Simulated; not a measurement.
# AlPN (quartet): correlated methods under varied settings at a displaced geometry (v2), part 2 of 3

Gaussian basis; the settings change from run to run. Earlier steps stand in the parts before.

**4. MRCISD+Q(relaxed)(7,7)/STO-3G**

File in.yaml:

```yaml
crystal:
  periodic: [false, false, false]
  atoms:
    - {symbol: Al, position_ang: [0.088143, 0.254525, 1.248670]}
    - {symbol: P, position_ang: [-0.076732, 0.246608, -1.099469]}
    - {symbol: N, position_ang: [-0.000111, -1.035637, 0.025963]}
basis:
  gaussian: {orbitals: STO-3G, fitting: {mean_field: def2-universal-jkfit}, point_charges: [{charge: 1.00, position_ang: [3.979, -0.067, 0.932]}]}
magnetization: {spin_polarized: false, initial_magnetization: 3}
hamiltonian: {pseudopotentials: {relativity: scalar}}
correlation: {method: fic_mrcisd_q_relaxed, electrons: outside_noble_gas, active_space: {window: {electrons: 7, orbitals: 7}, states: [{multiplicity: 4, weights: [1, 1, 1]}, {multiplicity: 6, weights: [1]}], root: 0}}
accuracy: high
```

Launch:

```sh
$ dft run in.yaml --threads 1 --pin off --events-out ev --progress --plain --max-ram 2393MiB
```

Output:

```text
Functional definition: HF
  name "HF"
  cite "Fock, Z. Phys. 61, 126 (1930) doi:10.1007/BF01340294"
  parent pbe
  exchange = exact_x
  correlation = 0
333 factors; integrals over basis functions are off by at most 8.1e-3 eV
mean field evaluation 1: about -17153.7023 eV, gradient 2.4e1 eV
mean field evaluation 2: about -17151.2791 eV, gradient 3.6e1 eV
mean field evaluation 4: about -17157.1383 eV, gradient 1.2e0 eV
mean field evaluation 8: about -17157.2718 eV, gradient 2.1e-1 eV
mean field evaluation 16: about -17157.2595 eV, gradient 1.3e0 eV
mean field evaluation 32: about -17157.2803 eV, gradient 1.6e-1 eV
mean field evaluation 64: about -17157.2873 eV, gradient 8.1e-4 eV
mean field -17157.28732753 eV, -630.5186796598 hartree, gradient 2.3e-8 eV, S^2 3.750000; 8 other end points of the search recorded, 0 dependent functions left out
reference -17157.28732753 eV, -630.5186796598 hartree; 19, 16 occupied and 4, 7 virtual orbitals, 333 factors
state -17158.72766003 eV, -630.5716109029 hartree
state -17157.83765192 eV, -630.5389037079 hartree
state -17156.79209284 eV, -630.5004801206 hartree
contracted CI cycle   1: correlation 0.00000000 eV, 0.0000000000 hartree, residual 8.69e0 eV
contracted CI cycle   2: correlation -2.00024896 eV, -0.0735077936 hartree, residual 2.20e0 eV
contracted CI cycle   3: correlation -2.16119433 eV, -0.0794224269 hartree, residual 1.32e0 eV
contracted CI cycle   4: correlation -2.21653919 eV, -0.0814563129 hartree, residual 6.39e-1 eV
contracted CI cycle   5: correlation -2.22984329 eV, -0.0819452293 hartree, residual 3.06e-1 eV
contracted CI cycle   6: correlation -2.23298991 eV, -0.0820608657 hartree, residual 1.57e-1 eV
contracted CI cycle   7: correlation -2.23399343 eV, -0.0820977442 hartree, residual 9.65e-2 eV
contracted CI cycle   8: correlation -2.23434622 eV, -0.0821107091 hartree, residual 5.97e-2 eV
contracted CI cycle   9: correlation -2.23446737 eV, -0.0821151613 hartree, residual 3.12e-2 eV
contracted CI cycle  10: correlation -2.23449989 eV, -0.0821163565 hartree, residual 1.81e-2 eV
contracted CI cycle  11: correlation -2.23451172 eV, -0.0821167912 hartree, residual 1.13e-2 eV
contracted CI cycle  12: correlation -2.23451659 eV, -0.0821169699 hartree, residual 6.09e-3 eV
contracted CI cycle  13: correlation -2.23451815 eV, -0.0821170275 hartree, residual 3.70e-3 eV
contracted CI cycle  14: correlation -2.23451859 eV, -0.0821170436 hartree, residual 2.14e-3 eV
contracted CI cycle  15: correlation -2.23451874 eV, -0.0821170490 hartree, residual 1.24e-3 eV
contracted CI cycle  16: correlation -2.23451878 eV, -0.0821170507 hartree, residual 6.44e-4 eV
contracted CI cycle  17: correlation -2.23451880 eV, -0.0821170512 hartree, residual 2.97e-4 eV
contracted CI cycle  18: correlation -2.23451880 eV, -0.0821170513 hartree, residual 1.36e-4 eV
contracted CI cycle  19: correlation -2.23451880 eV, -0.0821170513 hartree, residual 6.35e-5 eV
contracted CI cycle  20: correlation -2.23451880 eV, -0.0821170513 hartree, residual 3.13e-5 eV
contracted CI cycle  21: correlation -2.23451880 eV, -0.0821170513 hartree, residual 1.70e-5 eV
contracted CI cycle  22: correlation -2.23451880 eV, -0.0821170513 hartree, residual 8.07e-6 eV
state -17158.72766003 eV, -630.5716109029 hartree; corrected -17161.18117970 eV, -630.6617760876 hartree
contracted CI cycle   1: correlation -0.00000000 eV, -0.0000000000 hartree, residual 8.34e0 eV
contracted CI cycle   2: correlation -1.77070542 eV, -0.0650722240 hartree, residual 2.06e0 eV
contracted CI cycle   3: correlation -1.90303431 eV, -0.0699352211 hartree, residual 1.06e0 eV
contracted CI cycle   4: correlation -1.93362962 eV, -0.0710595781 hartree, residual 5.39e-1 eV
contracted CI cycle   5: correlation -1.94228090 eV, -0.0713775065 hartree, residual 2.52e-1 eV
contracted CI cycle   6: correlation -1.94483578 eV, -0.0714713965 hartree, residual 1.40e-1 eV
contracted CI cycle   7: correlation -1.94619092 eV, -0.0715211970 hartree, residual 1.92e-1 eV
contracted CI cycle   8: correlation -1.94929110 eV, -0.0716351266 hartree, residual 2.99e-1 eV
contracted CI cycle   9: correlation -1.98809124 eV, -0.0730610056 hartree, residual 1.35e0 eV
contracted CI cycle  10: correlation -1.93087846 eV, -0.0709584746 hartree, residual 4.15e-1 eV
contracted CI cycle  11: correlation -1.93543535 eV, -0.0711259373 hartree, residual 1.87e-1 eV
contracted CI cycle  12: correlation -1.93702424 eV, -0.0711843279 hartree, residual 1.25e-1 eV
contracted CI cycle  13: correlation -1.93777517 eV, -0.0712119241 hartree, residual 1.01e-1 eV
contracted CI cycle  14: correlation -1.93825140 eV, -0.0712294251 hartree, residual 7.73e-2 eV
contracted CI cycle  15: correlation -1.93862212 eV, -0.0712430489 hartree, residual 6.98e-2 eV
contracted CI cycle  16: correlation -1.93892392 eV, -0.0712541398 hartree, residual 6.46e-2 eV
contracted CI cycle  17: correlation -1.93920477 eV, -0.0712644610 hartree, residual 7.89e-2 eV
contracted CI cycle  18: correlation -1.93970439 eV, -0.0712828217 hartree, residual 1.09e-1 eV
contracted CI cycle  19: correlation -1.94640324 eV, -0.0715289999 hartree, residual 8.69e-1 eV
contracted CI cycle  20: correlation -1.93732800 eV, -0.0711954907 hartree, residual 1.36e-1 eV
contracted CI cycle  21: correlation -1.93791023 eV, -0.0712168873 hartree, residual 5.87e-2 eV
contracted CI cycle  22: correlation -1.93802611 eV, -0.0712211459 hartree, residual 2.81e-2 eV
contracted CI cycle  23: correlation -1.93806145 eV, -0.0712224445 hartree, residual 1.93e-2 eV
contracted CI cycle  24: correlation -1.93807554 eV, -0.0712229624 hartree, residual 1.26e-2 eV
contracted CI cycle  25: correlation -1.93808762 eV, -0.0712234062 hartree, residual 1.30e-2 eV
contracted CI cycle  26: correlation -1.93810512 eV, -0.0712240495 hartree, residual 1.88e-2 eV
contracted CI cycle  27: correlation -1.93815838 eV, -0.0712260066 hartree, residual 4.20e-2 eV
contracted CI cycle  28: correlation -1.93740447 eV, -0.0711983011 hartree, residual 2.65e-1 eV
contracted CI cycle  29: correlation -1.93796872 eV, -0.0712190370 hartree, residual 3.47e-2 eV
contracted CI cycle  30: correlation -1.93801135 eV, -0.0712206034 hartree, residual 1.91e-2 eV
contracted CI cycle  31: correlation -1.93802892 eV, -0.0712212493 hartree, residual 1.20e-2 eV
contracted CI cycle  32: correlation -1.93803481 eV, -0.0712214655 hartree, residual 7.04e-3 eV
contracted CI cycle  33: correlation -1.93803719 eV, -0.0712215530 hartree, residual 5.25e-3 eV
contracted CI cycle  34: correlation -1.93803828 eV, -0.0712215931 hartree, residual 3.22e-3 eV
contracted CI cycle  35: correlation -1.93803889 eV, -0.0712216155 hartree, residual 3.09e-3 eV
contracted CI cycle  36: correlation -1.93803970 eV, -0.0712216455 hartree, residual 3.84e-3 eV
contracted CI cycle  37: correlation -1.93804238 eV, -0.0712217440 hartree, residual 1.02e-2 eV
contracted CI cycle  38: correlation -1.93802101 eV, -0.0712209586 hartree, residual 3.41e-2 eV
contracted CI cycle  39: correlation -1.93803405 eV, -0.0712214378 hartree, residual 6.27e-3 eV
contracted CI cycle  40: correlation -1.93803523 eV, -0.0712214810 hartree, residual 2.87e-3 eV
contracted CI cycle  41: correlation -1.93803554 eV, -0.0712214924 hartree, residual 1.67e-3 eV
contracted CI cycle  42: correlation -1.93803566 eV, -0.0712214967 hartree, residual 1.04e-3 eV
contracted CI cycle  43: correlation -1.93803572 eV, -0.0712214991 hartree, residual 1.04e-3 eV
contracted CI cycle  44: correlation -1.93803577 eV, -0.0712215011 hartree, residual 8.50e-4 eV
contracted CI cycle  45: correlation -1.93803582 eV, -0.0712215029 hartree, residual 8.51e-4 eV
contracted CI cycle  46: correlation -1.93803587 eV, -0.0712215048 hartree, residual 9.20e-4 eV
contracted CI cycle  47: correlation -1.93803598 eV, -0.0712215088 hartree, residual 1.91e-3 eV
contracted CI cycle  48: correlation -1.93802911 eV, -0.0712212562 hartree, residual 5.72e-2 eV
contracted CI cycle  49: correlation -1.93803554 eV, -0.0712214924 hartree, residual 1.70e-3 eV
contracted CI cycle  50: correlation -1.93803562 eV, -0.0712214955 hartree, residual 6.58e-4 eV
contracted CI cycle  51: correlation -1.93803564 eV, -0.0712214962 hartree, residual 3.49e-4 eV
contracted CI cycle  52: correlation -1.93803565 eV, -0.0712214964 hartree, residual 1.98e-4 eV
contracted CI cycle  53: correlation -1.93803565 eV, -0.0712214964 hartree, residual 1.54e-4 eV
contracted CI cycle  54: correlation -1.93803565 eV, -0.0712214965 hartree, residual 1.43e-4 eV
contracted CI cycle  55: correlation -1.93803565 eV, -0.0712214966 hartree, residual 2.41e-4 eV
contracted CI cycle  56: correlation -1.93803566 eV, -0.0712214969 hartree, residual 4.84e-4 eV
contracted CI cycle  57: correlation -1.93803600 eV, -0.0712215095 hartree, residual 1.22e-2 eV
contracted CI cycle  58: correlation -1.93803563 eV, -0.0712214957 hartree, residual 5.07e-4 eV
contracted CI cycle  59: correlation -1.93803564 eV, -0.0712214961 hartree, residual 2.48e-4 eV
contracted CI cycle  60: correlation -1.93803564 eV, -0.0712214962 hartree, residual 1.39e-4 eV
contracted CI cycle  61: correlation -1.93803564 eV, -0.0712214962 hartree, residual 8.50e-5 eV
contracted CI cycle  62: correlation -1.93803564 eV, -0.0712214962 hartree, residual 4.52e-5 eV
contracted CI cycle  63: correlation -1.93803564 eV, -0.0712214962 hartree, residual 3.80e-5 eV
contracted CI cycle  64: correlation -1.93803564 eV, -0.0712214962 hartree, residual 2.88e-5 eV
contracted CI cycle  65: correlation -1.93803564 eV, -0.0712214962 hartree, residual 5.12e-5 eV
contracted CI cycle  66: correlation -1.93803564 eV, -0.0712214963 hartree, residual 1.67e-4 eV
contracted CI cycle  67: correlation -1.93803564 eV, -0.0712214962 hartree, residual 1.58e-4 eV
contracted CI cycle  68: correlation -1.93803564 eV, -0.0712214962 hartree, residual 5.04e-5 eV
contracted CI cycle  69: correlation -1.93803564 eV, -0.0712214962 hartree, residual 2.79e-5 eV
contracted CI cycle  70: correlation -1.93803564 eV, -0.0712214962 hartree, residual 1.94e-5 eV
contracted CI cycle  71: correlation -1.93803564 eV, -0.0712214962 hartree, residual 1.46e-5 eV
contracted CI cycle  72: correlation -1.93803564 eV, -0.0712214962 hartree, residual 1.08e-5 eV
contracted CI cycle  73: correlation -1.93803564 eV, -0.0712214962 hartree, residual 9.49e-6 eV
contracted CI cycle  74: correlation -1.93803564 eV, -0.0712214962 hartree, residual 7.60e-6 eV
contracted CI cycle  75: correlation -1.93803564 eV, -0.0712214962 hartree, residual 1.18e-5 eV
contracted CI cycle  76: correlation -1.93803564 eV, -0.0712214962 hartree, residual 2.88e-5 eV
contracted CI cycle  77: correlation -1.93803564 eV, -0.0712214962 hartree, residual 6.32e-5 eV
contracted CI cycle  78: correlation -1.93803564 eV, -0.0712214962 hartree, residual 1.38e-5 eV
contracted CI cycle  79: correlation -1.93803564 eV, -0.0712214962 hartree, residual 6.74e-6 eV
contracted CI cycle  80: correlation -1.93803564 eV, -0.0712214962 hartree, residual 3.54e-6 eV
contracted CI cycle  81: correlation -1.93803564 eV, -0.0712214962 hartree, residual 2.43e-6 eV
contracted CI cycle  82: correlation -1.93803564 eV, -0.0712214962 hartree, residual 1.84e-6 eV
contracted CI cycle  83: correlation -1.93803564 eV, -0.0712214962 hartree, residual 1.94e-6 eV
contracted CI cycle  84: correlation -1.93803564 eV, -0.0712214962 hartree, residual 2.56e-6 eV
contracted CI cycle  85: correlation -1.93803564 eV, -0.0712214962 hartree, residual 4.83e-6 eV
contracted CI cycle  86: correlation -1.93803564 eV, -0.0712214962 hartree, residual 2.30e-5 eV
contracted CI cycle  87: correlation -1.93803564 eV, -0.0712214962 hartree, residual 7.70e-6 eV
contracted CI cycle  88: correlation -1.93803564 eV, -0.0712214962 hartree, residual 2.97e-6 eV
contracted CI cycle  89: correlation -1.93803564 eV, -0.0712214962 hartree, residual 1.66e-6 eV
contracted CI cycle  90: correlation -1.93803564 eV, -0.0712214962 hartree, residual 9.20e-7 eV
contracted CI cycle  91: correlation -1.93803564 eV, -0.0712214962 hartree, residual 5.49e-7 eV
state -17157.83765192 eV, -630.5389037079 hartree; corrected -17159.90499752 eV, -630.6148772575 hartree
contracted CI cycle   1: correlation 0.00000000 eV, 0.0000000000 hartree, residual 8.88e0 eV
contracted CI cycle   2: correlation -1.92340367 eV, -0.0706837811 hartree, residual 2.16e0 eV
contracted CI cycle   3: correlation -2.05830560 eV, -0.0756413355 hartree, residual 1.27e0 eV
contracted CI cycle   4: correlation -2.10329710 eV, -0.0772947427 hartree, residual 5.37e-1 eV
contracted CI cycle   5: correlation -2.11331885 eV, -0.0776630351 hartree, residual 3.68e-1 eV
contracted CI cycle   6: correlation -2.12274943 eV, -0.0780096027 hartree, residual 4.69e-1 eV
contracted CI cycle   7: correlation -2.07320930 eV, -0.0761890366 hartree, residual 1.59e0 eV
contracted CI cycle   8: correlation -2.10376828 eV, -0.0773120583 hartree, residual 3.11e-1 eV
contracted CI cycle   9: correlation -2.10717532 eV, -0.0774372645 hartree, residual 1.96e-1 eV
contracted CI cycle  10: correlation -2.10844555 eV, -0.0774839447 hartree, residual 1.29e-1 eV
contracted CI cycle  11: correlation -2.10929725 eV, -0.0775152441 hartree, residual 9.54e-2 eV
contracted CI cycle  12: correlation -2.10972503 eV, -0.0775309647 hartree, residual 7.71e-2 eV
contracted CI cycle  13: correlation -2.10999767 eV, -0.0775409840 hartree, residual 6.43e-2 eV
contracted CI cycle  14: correlation -2.11029719 eV, -0.0775519911 hartree, residual 7.34e-2 eV
contracted CI cycle  15: correlation -2.11330079 eV, -0.0776623716 hartree, residual 7.24e-1 eV
contracted CI cycle  16: correlation -2.10959239 eV, -0.0775260905 hartree, residual 1.01e-1 eV
contracted CI cycle  17: correlation -2.10992027 eV, -0.0775381397 hartree, residual 5.35e-2 eV
contracted CI cycle  18: correlation -2.11002700 eV, -0.0775420622 hartree, residual 3.39e-2 eV
contracted CI cycle  19: correlation -2.11006847 eV, -0.0775435860 hartree, residual 2.39e-2 eV
contracted CI cycle  20: correlation -2.11008892 eV, -0.0775443376 hartree, residual 1.37e-2 eV
contracted CI cycle  21: correlation -2.11009822 eV, -0.0775446795 hartree, residual 1.01e-2 eV
contracted CI cycle  22: correlation -2.11010691 eV, -0.0775449986 hartree, residual 1.45e-2 eV
contracted CI cycle  23: correlation -2.11002217 eV, -0.0775418845 hartree, residual 1.16e-1 eV
contracted CI cycle  24: correlation -2.11008993 eV, -0.0775443748 hartree, residual 1.12e-2 eV
contracted CI cycle  25: correlation -2.11009374 eV, -0.0775445148 hartree, residual 5.72e-3 eV
contracted CI cycle  26: correlation -2.11009478 eV, -0.0775445529 hartree, residual 2.96e-3 eV
contracted CI cycle  27: correlation -2.11009510 eV, -0.0775445647 hartree, residual 1.82e-3 eV
contracted CI cycle  28: correlation -2.11009524 eV, -0.0775445699 hartree, residual 1.31e-3 eV
contracted CI cycle  29: correlation -2.11009537 eV, -0.0775445744 hartree, residual 1.70e-3 eV
contracted CI cycle  30: correlation -2.11009682 eV, -0.0775446280 hartree, residual 1.46e-2 eV
contracted CI cycle  31: correlation -2.11009504 eV, -0.0775445625 hartree, residual 2.18e-3 eV
contracted CI cycle  32: correlation -2.11009517 eV, -0.0775445673 hartree, residual 9.79e-4 eV
contracted CI cycle  33: correlation -2.11009521 eV, -0.0775445688 hartree, residual 8.22e-4 eV
contracted CI cycle  34: correlation -2.11009524 eV, -0.0775445698 hartree, residual 5.95e-4 eV
contracted CI cycle  35: correlation -2.11009526 eV, -0.0775445704 hartree, residual 4.11e-4 eV
contracted CI cycle  36: correlation -2.11009526 eV, -0.0775445707 hartree, residual 2.53e-4 eV
contracted CI cycle  37: correlation -2.11009527 eV, -0.0775445708 hartree, residual 3.55e-4 eV
contracted CI cycle  38: correlation -2.11009535 eV, -0.0775445738 hartree, residual 4.43e-3 eV
contracted CI cycle  39: correlation -2.11009526 eV, -0.0775445705 hartree, residual 3.22e-4 eV
contracted CI cycle  40: correlation -2.11009526 eV, -0.0775445706 hartree, residual 1.35e-4 eV
contracted CI cycle  41: correlation -2.11009526 eV, -0.0775445706 hartree, residual 8.14e-5 eV
contracted CI cycle  42: correlation -2.11009526 eV, -0.0775445706 hartree, residual 5.29e-5 eV
contracted CI cycle  43: correlation -2.11009526 eV, -0.0775445706 hartree, residual 5.08e-5 eV
contracted CI cycle  44: correlation -2.11009526 eV, -0.0775445706 hartree, residual 5.88e-5 eV
contracted CI cycle  45: correlation -2.11009526 eV, -0.0775445706 hartree, residual 1.73e-4 eV
contracted CI cycle  46: correlation -2.11009526 eV, -0.0775445706 hartree, residual 1.41e-4 eV
contracted CI cycle  47: correlation -2.11009526 eV, -0.0775445706 hartree, residual 5.65e-5 eV
contracted CI cycle  48: correlation -2.11009526 eV, -0.0775445706 hartree, residual 3.28e-5 eV
contracted CI cycle  49: correlation -2.11009526 eV, -0.0775445706 hartree, residual 1.82e-5 eV
contracted CI cycle  50: correlation -2.11009526 eV, -0.0775445706 hartree, residual 9.83e-6 eV
contracted CI cycle  51: correlation -2.11009526 eV, -0.0775445706 hartree, residual 7.13e-6 eV
contracted CI cycle  52: correlation -2.11009526 eV, -0.0775445706 hartree, residual 6.90e-6 eV
contracted CI cycle  53: correlation -2.11009526 eV, -0.0775445706 hartree, residual 8.84e-4 eV
contracted CI cycle  54: correlation -2.11009526 eV, -0.0775445706 hartree, residual 7.60e-6 eV
contracted CI cycle  55: correlation -2.11009526 eV, -0.0775445706 hartree, residual 4.06e-6 eV
contracted CI cycle  56: correlation -2.11009526 eV, -0.0775445706 hartree, residual 2.39e-6 eV
contracted CI cycle  57: correlation -2.11009526 eV, -0.0775445706 hartree, residual 1.55e-6 eV
contracted CI cycle  58: correlation -2.11009526 eV, -0.0775445706 hartree, residual 1.01e-6 eV
state -17156.79209284 eV, -630.5004801206 hartree; corrected -17159.05507105 eV, -630.5836430360 hartree
state -17154.58257533 eV, -630.4192818497 hartree
contracted CI cycle   1: correlation 0.00000000 eV, 0.0000000000 hartree, residual 7.95e0 eV
contracted CI cycle   2: correlation -1.60709034 eV, -0.0590594805 hartree, residual 1.80e0 eV
contracted CI cycle   3: correlation -1.71586768 eV, -0.0630569742 hartree, residual 7.37e-1 eV
contracted CI cycle   4: correlation -1.73495426 eV, -0.0637583931 hartree, residual 3.33e-1 eV
contracted CI cycle   5: correlation -1.73858749 eV, -0.0638919116 hartree, residual 1.40e-1 eV
contracted CI cycle   6: correlation -1.73928822 eV, -0.0639176632 hartree, residual 7.56e-2 eV
contracted CI cycle   7: correlation -1.73955725 eV, -0.0639275499 hartree, residual 4.51e-2 eV
contracted CI cycle   8: correlation -1.73966962 eV, -0.0639316795 hartree, residual 3.05e-2 eV
contracted CI cycle   9: correlation -1.73971554 eV, -0.0639333668 hartree, residual 1.84e-2 eV
contracted CI cycle  10: correlation -1.73973018 eV, -0.0639339048 hartree, residual 1.01e-2 eV
contracted CI cycle  11: correlation -1.73973452 eV, -0.0639340644 hartree, residual 6.25e-3 eV
contracted CI cycle  12: correlation -1.73973647 eV, -0.0639341362 hartree, residual 4.47e-3 eV
contracted CI cycle  13: correlation -1.73973743 eV, -0.0639341712 hartree, residual 2.72e-3 eV
contracted CI cycle  14: correlation -1.73973771 eV, -0.0639341816 hartree, residual 1.23e-3 eV
contracted CI cycle  15: correlation -1.73973776 eV, -0.0639341836 hartree, residual 6.77e-4 eV
contracted CI cycle  16: correlation -1.73973778 eV, -0.0639341842 hartree, residual 2.92e-4 eV
contracted CI cycle  17: correlation -1.73973778 eV, -0.0639341843 hartree, residual 1.16e-4 eV
contracted CI cycle  18: correlation -1.73973778 eV, -0.0639341843 hartree, residual 4.58e-5 eV
contracted CI cycle  19: correlation -1.73973778 eV, -0.0639341843 hartree, residual 1.84e-5 eV
contracted CI cycle  20: correlation -1.73973778 eV, -0.0639341843 hartree, residual 7.57e-6 eV
contracted CI cycle  21: correlation -1.73973778 eV, -0.0639341843 hartree, residual 4.14e-6 eV
state -17154.58257533 eV, -630.4192818497 hartree; corrected -17156.42933929 eV, -630.4871491736 hartree
Total energy: -17161.18117970 eV, -630.6617760876 hartree
Relativity: scalar
```

Run time: 10 s. Hardware: 1 thread of Arm Neoverse V1, shared host.

From the report: 441 determinants; active occupations (of the averaged states) 1.94, 1.42, 1.27, 1.01, 0.82, 0.53, 0.02.

(Continued in part 3 of 3.)
